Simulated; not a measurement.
# BSiP (triplet): correlated methods under varied settings at a displaced geometry (v2), part 2 of 2

Gaussian basis; the settings change from run to run.

**7. BCCD on ROHF/cc-pVDZ**

File in.yaml:

```yaml
crystal:
  periodic: [false, false, false]
  atoms:
    - {symbol: B, position_ang: [0.084376, 0.005225, 1.904698]}
    - {symbol: Si, position_ang: [-0.080498, 0.013599, 0.054991]}
    - {symbol: P, position_ang: [-0.003878, -0.018825, -1.959689]}
basis:
  gaussian: {orbitals: cc-pVDZ, fitting: {mean_field: def2-universal-jkfit}}
magnetization: {spin_polarized: false, initial_magnetization: 2}
correlation: {method: bccd, electrons: outside_noble_gas}
accuracy: high
output: {forces: true}
```

Command:

```console
$ dft run in.yaml --threads 1 --pin off --events-out ev --progress --plain --max-ram 2393MiB
```

The program printed:

```text
Functional definition: HF
  name "HF"
  cite "Fock, Z. Phys. 61, 126 (1930) doi:10.1007/BF01340294"
  parent pbe
  exchange = exact_x
  correlation = 0
331 factors; integrals over basis functions are off by at most 3.6e-2 eV
mean field evaluation 1: about -17797.3786 eV, gradient 1.5e1 eV
mean field evaluation 2: about -17794.0818 eV, gradient 3.0e1 eV
mean field evaluation 4: about -17800.1903 eV, gradient 2.8e0 eV
mean field evaluation 8: about -17800.4619 eV, gradient 2.8e-1 eV
mean field evaluation 16: about -17800.3972 eV, gradient 1.3e0 eV
mean field evaluation 32: about -17800.4659 eV, gradient 7.3e-6 eV
mean field evaluation 64: about -17798.4668 eV, gradient 8.9e-1 eV
mean field evaluation 96: about -17799.2503 eV, gradient 1.9e0 eV
mean field evaluation 128: about -17800.1628 eV, gradient 5.0e0 eV
mean field evaluation 160: about -17799.7924 eV, gradient 5.0e-1 eV
mean field evaluation 192: about -17798.6491 eV, gradient 8.5e0 eV
mean field evaluation 224: about -17798.9219 eV, gradient 4.3e-1 eV
mean field evaluation 256: about -17800.4539 eV, gradient 2.1e-1 eV
mean field evaluation 288: about -17798.8150 eV, gradient 2.5e0 eV
mean field evaluation 320: about -17799.3508 eV, gradient 1.8e-1 eV
mean field evaluation 352: about -17797.5869 eV, gradient 2.2e0 eV
mean field evaluation 384: about -17794.5368 eV, gradient 2.5e-3 eV
mean field evaluation 416: about -17798.5239 eV, gradient 5.7e-1 eV
mean field evaluation 448: about -17794.1387 eV, gradient 4.6e-1 eV
mean field evaluation 480: about -17795.5367 eV, gradient 7.0e-1 eV
mean field evaluation 512: about -17799.3507 eV, gradient 1.7e-1 eV
mean field evaluation 544: about -17799.3520 eV, gradient 1.9e-1 eV
mean field evaluation 576: about -17800.4328 eV, gradient 8.0e-1 eV
mean field evaluation 608: about -17798.4258 eV, gradient 4.6e-2 eV
mean field evaluation 640: about -17796.4844 eV, gradient 5.5e-2 eV
mean field evaluation 672: about -17797.0124 eV, gradient 5.7e0 eV
mean field evaluation 704: about -17795.4918 eV, gradient 3.5e-2 eV
mean field evaluation 736: about -17795.7622 eV, gradient 8.9e-1 eV
mean field evaluation 768: about -17796.5300 eV, gradient 8.9e0 eV
mean field evaluation 800: about -17800.4550 eV, gradient 5.3e-2 eV
mean field evaluation 832: about -17799.3435 eV, gradient 7.1e-4 eV
mean field evaluation 864: about -17799.3610 eV, gradient 2.2e-1 eV
mean field evaluation 896: about -17796.9411 eV, gradient 1.3e1 eV
mean field evaluation 928: about -17798.4615 eV, gradient 6.5e-1 eV
mean field evaluation 960: about -17795.7837 eV, gradient 4.3e-2 eV
mean field evaluation 992: about -17795.3745 eV, gradient 1.1e1 eV
mean field evaluation 1024: about -17799.3510 eV, gradient 2.2e-1 eV
mean field evaluation 1056: about -17799.3520 eV, gradient 1.9e-1 eV
mean field evaluation 1088: about -17795.7596 eV, gradient 1.6e-2 eV
mean field evaluation 1120: about -17798.9432 eV, gradient 2.9e-3 eV
mean field -17800.46585489 eV, -654.1550545781 hartree, gradient 1.5e-8 eV, S^2 2.000000; 18 other end points of the search recorded, 0 dependent functions left out
mean field evaluation 1152: about -17800.6569 eV, gradient 3.2e-1 eV
mean field evaluation 1184: about -17800.6766 eV, gradient 1.9e-2 eV
mean field evaluation 1216: about -17800.6767 eV, gradient 4.6e-2 eV
mean field evaluation 1248: about -17801.1295 eV, gradient 1.6e-2 eV
mean field evaluation 1280: about -17798.4717 eV, gradient 3.9e0 eV
mean field evaluation 1312: about -17801.0479 eV, gradient 1.7e0 eV
mean field evaluation 1344: about -17799.8054 eV, gradient 1.7e-1 eV
mean field evaluation 1376: about -17800.6766 eV, gradient 6.7e-8 eV
determinant -17800.46585489 eV, -654.1550545781 hartree, with singles and doubles -17807.95774259 eV, -654.4303763728 hartree
determinant -17800.45510995 eV, -654.1546597088 hartree, with singles and doubles -17807.95298316 eV, -654.4302014671 hartree
determinant -17799.34349940 eV, -654.1138087746 hartree, with singles and doubles -17806.82453121 eV, -654.3887316227 hartree
determinant -17798.94323928 eV, -654.0990994865 hartree, with singles and doubles -17806.44639560 eV, -654.3748353953 hartree
determinant -17798.92768001 eV, -654.0985276938 hartree, with singles and doubles -17806.41172078 eV, -654.3735611193 hartree
determinant -17798.47719641 eV, -654.0819727268 hartree, with singles and doubles -17805.60847347 eV, -654.3440423251 hartree
determinant -17798.42570652 eV, -654.0800805083 hartree, with singles and doubles -17805.63837781 eV, -654.3451412892 hartree
determinant -17797.72870196 eV, -654.0544660632 hartree, with singles and doubles -17805.88933116 eV, -654.3543636549 hartree
determinant -17800.46585489 eV, -654.1550545781 hartree, with singles and doubles -17807.96627892 eV, -654.4306900772 hartree
determinant -17800.45510995 eV, -654.1546597088 hartree, with singles and doubles -17807.96168735 eV, -654.4305213402 hartree
unrestricted determinant -17801.13049469 eV, -654.1794796401 hartree, S^2 2.7798
11 core orbitals not correlated: weight in the atoms' cores, before any rotation towards them, 1.000 or more for the frozen orbitals, at most 0.000 for the correlated occupied ones
reference -17800.46585489 eV, -654.1550545781 hartree; 7, 5 occupied and 32, 34 virtual orbitals, 331 factors
second order -6.59017079 eV of doubles, -0.04504959 eV of singles
cycle   1  -7.40716425 eV  change    9.3e-2 eV  update   5.2e-2
cycle   2  -7.45846299 eV  change   -5.1e-2 eV  update   2.2e-2
cycle   3  -7.46263523 eV  change   -4.2e-3 eV  update   9.3e-3
cycle   4  -7.45210657 eV  change    1.1e-2 eV  update   5.6e-3
cycle   5  -7.45358474 eV  change   -1.5e-3 eV  update   4.2e-3
cycle   6  -7.45459071 eV  change   -1.0e-3 eV  update   2.8e-3
cycle   7  -7.45449321 eV  change    9.8e-5 eV  update   1.7e-3
cycle   8  -7.45456229 eV  change   -6.9e-5 eV  update   1.4e-3
cycle   9  -7.45456704 eV  change   -4.8e-6 eV  update   1.1e-3
cycle  10  -7.45481456 eV  change   -2.5e-4 eV  update   9.1e-4
cycle  11  -7.45513401 eV  change   -3.2e-4 eV  update   6.9e-4
cycle  12  -7.45544498 eV  change   -3.1e-4 eV  update   5.2e-4
cycle  13  -7.45558482 eV  change   -1.4e-4 eV  update   3.1e-4
cycle  14  -7.45577177 eV  change   -1.9e-4 eV  update   1.7e-4
cycle  15  -7.45563222 eV  change    1.4e-4 eV  update   9.2e-5
cycle  16  -7.45570534 eV  change   -7.3e-5 eV  update   5.3e-5
cycle  17  -7.45572171 eV  change   -1.6e-5 eV  update   3.9e-5
cycle  18  -7.45569560 eV  change    2.6e-5 eV  update   2.0e-5
cycle  19  -7.45570956 eV  change   -1.4e-5 eV  update   1.2e-5
cycle  20  -7.45570650 eV  change    3.1e-6 eV  update   6.8e-6
cycle  21  -7.45570669 eV  change   -1.9e-7 eV  update   3.5e-6
cycle  22  -7.45570711 eV  change   -4.2e-7 eV  update   2.2e-6
cycle  23  -7.45570737 eV  change   -2.6e-7 eV  update   1.3e-6
cycle  24  -7.45570783 eV  change   -4.6e-7 eV  update   8.1e-7
cycle  25  -7.45570822 eV  change   -3.9e-7 eV  update   5.2e-7
cycle  26  -7.45570819 eV  change    2.9e-8 eV  update   2.5e-7
cycle  27  -7.45570835 eV  change   -1.6e-7 eV  update   1.4e-7
cycle  28  -7.45570829 eV  change    5.9e-8 eV  update   8.6e-8
cycle  29  -7.45570833 eV  change   -4.5e-8 eV  update   9.9e-8
cycle  30  -7.45570829 eV  change    4.3e-8 eV  update   4.7e-8
cycle  31  -7.45570832 eV  change   -2.8e-8 eV  update   2.5e-8
cycle  32  -7.45570832 eV  change   -2.7e-9 eV  update   1.4e-8
cycle  33  -7.45570832 eV  change    3.6e-9 eV  update   7.3e-9
cycle  34  -7.45570832 eV  change   -3.6e-9 eV  update   4.4e-9
cycle  35  -7.45570832 eV  change   3.5e-10 eV  update   2.8e-9
cycle  36  -7.45570832 eV  change  -3.7e-10 eV  update   1.6e-9
cycle  37  -7.45570832 eV  change   1.1e-10 eV  update  8.9e-10
WARN: the results are in doubt because among natural orbitals full CI differs from the method by -0.121 eV
the calculation of the forces begins
Total energy: -17807.92156321 eV, -654.4290468052 hartree
Atom 0 at     0.084376     0.005225     1.904698 Å, force     0.063947    -0.000634     0.980720 eV/Å
Atom 1 at    -0.080498     0.013599     0.054991 Å, force    -0.048431    -0.000308    -0.822111 eV/Å
Atom 2 at    -0.003878    -0.018825    -1.959689 Å, force    -0.015516     0.000942    -0.158609 eV/Å
Dipole moment:    -0.009593     0.003695     0.215510 e Å
In doubt: among natural orbitals full CI differs from the method by -0.121 eV
```

Run time: 36 s. Hardware: 1 thread of Arm Neoverse V1, shared host.

From the report: correlation -7.4557 eV; largest double amplitude 0.14. Mind the lines of doubt at the end of the log.

**8. CISD/def2-SVPD**

File in.yaml:

```yaml
crystal:
  periodic: [false, false, false]
  atoms:
    - {symbol: B, position_ang: [0.084376, 0.005225, 1.904698]}
    - {symbol: Si, position_ang: [-0.080498, 0.013599, 0.054991]}
    - {symbol: P, position_ang: [-0.003878, -0.018825, -1.959689]}
basis:
  gaussian: {orbitals: def2-SVPD}
magnetization: {spin_polarized: false, initial_magnetization: 2}
hamiltonian: {pseudopotentials: {relativity: scalar}}
correlation: {active_space: {ras: {orbitals: [5, 2, 50], electrons: 12, max_holes: 2, max_particles: 2}, fixed_orbitals: true}}
accuracy: high
```

Launched as before.

The program printed:

```text
Functional definition: HF
  name "HF"
  cite "Fock, Z. Phys. 61, 126 (1930) doi:10.1007/BF01340294"
  parent pbe
  exchange = exact_x
  correlation = 0
1149 factors; integrals over basis functions are off by at most 3.9e-9 eV
mean field evaluation 1: about -17826.2382 eV, gradient 1.4e1 eV
mean field evaluation 2: about -17826.2974 eV, gradient 1.4e1 eV
mean field evaluation 4: about -17828.4421 eV, gradient 4.4e0 eV
mean field evaluation 8: about -17829.2544 eV, gradient 1.4e0 eV
mean field evaluation 16: about -17829.3211 eV, gradient 8.1e-6 eV
mean field evaluation 32: about -17828.1652 eV, gradient 5.3e-2 eV
mean field evaluation 64: about -17827.7816 eV, gradient 7.5e-2 eV
mean field evaluation 96: about -17828.1677 eV, gradient 4.0e-2 eV
mean field evaluation 128: about -17827.5373 eV, gradient 1.0e0 eV
mean field evaluation 160: about -17822.7611 eV, gradient 1.7e1 eV
mean field evaluation 192: about -17825.7621 eV, gradient 8.5e0 eV
mean field evaluation 224: about -17828.4724 eV, gradient 4.7e0 eV
mean field evaluation 256: about -17827.2757 eV, gradient 9.9e0 eV
mean field evaluation 288: about -17828.1730 eV, gradient 1.2e-1 eV
mean field evaluation 320: about -17829.3204 eV, gradient 1.1e-1 eV
mean field evaluation 352: about -17829.3211 eV, gradient 2.2e-8 eV
mean field -17829.32105067 eV, -655.2154634642 hartree, gradient 2.2e-8 eV, S^2 2.000000; 15 other end points of the search recorded, 0 dependent functions left out
reference -17829.32105067 eV, -655.2154634642 hartree; 18, 16 occupied and 50, 52 virtual orbitals, 1149 factors
state -17836.09963689 eV, -655.4645719131 hartree
Total energy: -17836.09963689 eV, -655.4645719131 hartree
Relativity: scalar
```

It took 29 s on 1 thread of Arm Neoverse V1, shared host.

From the report: 274,768 determinants.

**9. CCSDT(Q)/B/STO-3G**

File in.yaml:

```yaml
crystal:
  periodic: [false, false, false]
  atoms:
    - {symbol: B, position_ang: [0.084376, 0.005225, 1.904698]}
    - {symbol: Si, position_ang: [-0.080498, 0.013599, 0.054991]}
    - {symbol: P, position_ang: [-0.003878, -0.018825, -1.959689]}
basis:
  gaussian: {orbitals: STO-3G}
magnetization: {spin_polarized: true, initial_magnetization: 2}
hamiltonian: {xc: {name: PBE}}
correlation: {method: ccsdt_q_b, electrons: valence}
accuracy: high
output: {forces: true}
```

The command is unchanged.

The program printed:

```text
Functional definition: PBE
  name "PBE"
  cite "Perdew, Burke & Ernzerhof, Phys. Rev. Lett. 77, 3865 (1996) doi:10.1103/PhysRevLett.77.3865"
  parent pbe
  parameter kappa = 0.804
  parameter beta = 0.06672455060314922
  exchange = pbe_x(kappa = kappa, mu = beta*pi^2/3)
  correlation = pbe_c(beta = beta)
401 factors; integrals over basis functions are off by at most 7.1e-9 eV
mean field evaluation 1: about -17614.7178 eV, gradient 2.1e1 eV
mean field evaluation 2: about -17614.6885 eV, gradient 2.1e1 eV
mean field evaluation 4: about -17614.1078 eV, gradient 2.5e1 eV
mean field evaluation 8: about -17619.8665 eV, gradient 5.3e-1 eV
mean field evaluation 16: about -17619.8686 eV, gradient 1.6e-4 eV
mean field evaluation 32: about -17614.7178 eV, gradient 2.1e1 eV
mean field evaluation 64: about -17619.1177 eV, gradient 8.4e0 eV
mean field evaluation 96: about -17619.8682 eV, gradient 8.4e-2 eV
mean field evaluation 128: about -17619.8465 eV, gradient 5.5e-1 eV
mean field evaluation 160: about -17616.7172 eV, gradient 9.7e-1 eV
mean field evaluation 192: about -17619.8686 eV, gradient 1.0e-3 eV
mean field -17619.86858776 eV, -647.5182274244 hartree, gradient 1.1e-10 eV, S^2 2.073507; 7 other end points of the search recorded, 0 dependent functions left out
11 core orbitals not correlated: weight in the atoms' cores, before any rotation towards them, 0.998 or more for the frozen orbitals, at most 0.000 for the correlated occupied ones
reference -17593.73745288 eV, -646.5579259297 hartree; 7, 5 occupied and 5, 7 virtual orbitals, 401 factors
second order -5.20387036 eV of doubles, -0.41477082 eV of singles
cycle   1  -4.61473054 eV  change    2.9e-1 eV  update   1.5e-1
cycle   2  -5.05173169 eV  change   -4.4e-1 eV  update   1.1e-1
cycle   3  -5.36224846 eV  change   -3.1e-1 eV  update   4.0e-2
cycle   4  -5.46516277 eV  change   -1.0e-1 eV  update   2.5e-2
cycle   5  -5.50478932 eV  change   -4.0e-2 eV  update   1.7e-2
cycle   6  -5.52699137 eV  change   -2.2e-2 eV  update   1.1e-2
cycle   7  -5.53483523 eV  change   -7.8e-3 eV  update   7.2e-3
cycle   8  -5.53306339 eV  change    1.8e-3 eV  update   4.3e-3
cycle   9  -5.53423943 eV  change   -1.2e-3 eV  update   2.7e-3
cycle  10  -5.53490182 eV  change   -6.6e-4 eV  update   1.8e-3
cycle  11  -5.53656446 eV  change   -1.7e-3 eV  update   1.3e-3
cycle  12  -5.53617076 eV  change    3.9e-4 eV  update   9.1e-4
cycle  13  -5.53682737 eV  change   -6.6e-4 eV  update   6.7e-4
cycle  14  -5.53706189 eV  change   -2.3e-4 eV  update   4.9e-4
cycle  15  -5.53739994 eV  change   -3.4e-4 eV  update   3.8e-4
cycle  16  -5.53775406 eV  change   -3.5e-4 eV  update   3.0e-4
cycle  17  -5.53784057 eV  change   -8.7e-5 eV  update   2.2e-4
cycle  18  -5.53763193 eV  change    2.1e-4 eV  update   1.5e-4
cycle  19  -5.53750573 eV  change    1.3e-4 eV  update   9.6e-5
cycle  20  -5.53741386 eV  change    9.2e-5 eV  update   5.1e-5
cycle  21  -5.53736429 eV  change    5.0e-5 eV  update   3.0e-5
cycle  22  -5.53738039 eV  change   -1.6e-5 eV  update   1.9e-5
cycle  23  -5.53737949 eV  change    9.1e-7 eV  update   1.4e-5
cycle  24  -5.53739049 eV  change   -1.1e-5 eV  update   1.0e-5
cycle  25  -5.53739425 eV  change   -3.8e-6 eV  update   5.4e-6
cycle  26  -5.53739559 eV  change   -1.3e-6 eV  update   3.4e-6
cycle  27  -5.53739747 eV  change   -1.9e-6 eV  update   2.4e-6
cycle  28  -5.53740188 eV  change   -4.4e-6 eV  update   1.7e-6
cycle  29  -5.53740389 eV  change   -2.0e-6 eV  update   1.2e-6
cycle  30  -5.53740510 eV  change   -1.2e-6 eV  update   7.9e-7
cycle  31  -5.53740486 eV  change    2.4e-7 eV  update   5.3e-7
cycle  32  -5.53740464 eV  change    2.1e-7 eV  update   4.0e-7
cycle  33  -5.53740456 eV  change    8.0e-8 eV  update   2.6e-7
cycle  34  -5.53740441 eV  change    1.5e-7 eV  update   1.8e-7
cycle  35  -5.53740414 eV  change    2.7e-7 eV  update   1.4e-7
cycle  36  -5.53740425 eV  change   -1.1e-7 eV  update   1.1e-7
cycle  37  -5.53740418 eV  change    7.3e-8 eV  update   8.1e-8
cycle  38  -5.53740353 eV  change    6.5e-7 eV  update   1.8e-7
cycle  39  -5.53740337 eV  change    1.6e-7 eV  update   1.1e-7
cycle  40  -5.53740316 eV  change    2.1e-7 eV  update   6.6e-8
cycle  41  -5.53740310 eV  change    5.9e-8 eV  update   3.8e-8
cycle  42  -5.53740310 eV  change  -4.4e-10 eV  update   2.4e-8
cycle  43  -5.53740311 eV  change   -8.6e-9 eV  update   1.6e-8
cycle  44  -5.53740311 eV  change   -1.1e-9 eV  update   1.0e-8
cycle  45  -5.53740312 eV  change   -6.4e-9 eV  update   7.5e-9
cycle  46  -5.53740312 eV  change    2.6e-9 eV  update   5.7e-9
cycle  47  -5.53740312 eV  change  -5.7e-10 eV  update   4.2e-9
cycle  48  -5.53740312 eV  change   -3.1e-9 eV  update   3.3e-9
cycle  49  -5.53740312 eV  change   -1.3e-9 eV  update   2.3e-9
cycle  50  -5.53740312 eV  change   -1.3e-9 eV  update   1.7e-9
cycle  51  -5.53740312 eV  change    1.0e-9 eV  update   1.3e-9
cycle  52  -5.53740312 eV  change    1.9e-9 eV  update  9.3e-10
cycle  53  -5.53740312 eV  change    1.2e-9 eV  update  6.1e-10
cycle  54  -5.53740312 eV  change   1.3e-10 eV  update  4.2e-10
perturbative correction -0.11091450 eV, -0.0040760328 hartree
WARN: these amplitudes may be one of several solutions (largest doubles amplitude 0.22, level shift 1.94 eV)
the calculation of the forces begins
mean field evaluation 224: about -17593.7313 eV, gradient 1.1e1 eV
Total energy: -17599.38577050 eV, -646.7654977737 hartree
Atom 0 at     0.084376     0.005225     1.904698 Å, force    -0.080108     0.003894    -0.916308 eV/Å
Atom 1 at    -0.080498     0.013599     0.054991 Å, force     0.130673    -0.025668    -0.451101 eV/Å
Atom 2 at    -0.003878    -0.018825    -1.959689 Å, force    -0.050565     0.021774     1.367409 eV/Å
Dipole moment:    -0.002747     0.000746     0.030263 e Å
```

Run time: 99 s. Hardware: 1 thread of Arm Neoverse V1, shared host; peak memory 0.28 GiB.

From the report: ⟨S²⟩ of the determinant 2.074 (pure triplet: 2.00); correlation -5.6483 eV; T1 0.034; largest double amplitude 0.22. The orbitals are Kohn-Sham ones, so correlation energy and T1 don't compare with those on Hartree-Fock orbitals. The report flags that the cluster equations may have other roots.

**10. The runs in one table**

 † marks a result that the program doubts.

```
                                                      level         correlated  functions  energy (eV)    time
                                       CCSD on ROHF/6-31G †                all         35  -17802.8059    20 s
                 NEVPT2(8,7)/6-31G (mean of several states)  outside noble gas         35  -17801.6609   8.5 s
CASSCF(2,4)/cc-pVDZ (beside a point charge, relativity set)                            50  -17835.8169     7 s
                                             HF (UHF)/6-31G                            35  -17798.7327   3.4 s
                                          HF (ROHF)/cc-pVDZ                            50  -17800.4672  0.42 s
                                     BCCD on ROHF/cc-pVDZ †  outside noble gas         50  -17807.9216    36 s
                            CISD/def2-SVPD (relativity set)  outside noble gas         68  -17836.0996    29 s
                      CCSDT(Q)/B/STO-3G (on PBE orbitals) †            valence         23  -17599.3858    99 s
```

**11. Summary of results**

The summary covers parts 1 to 2.

```
quantity                                        value
    runs                                            8
quickest                    HF (ROHF)/cc-pVDZ, 0.42 s
 slowest  CCSDT(Q)/B/STO-3G (on PBE orbitals) †, 99 s
```

In words: Total energies in different bases, with other cores or another treatment of relativity can't be set against each other. CCSDT(Q)/B/STO-3G (on PBE orbitals) † took 236 times as long as HF (ROHF)/cc-pVDZ; the jobs differ in more than the method.
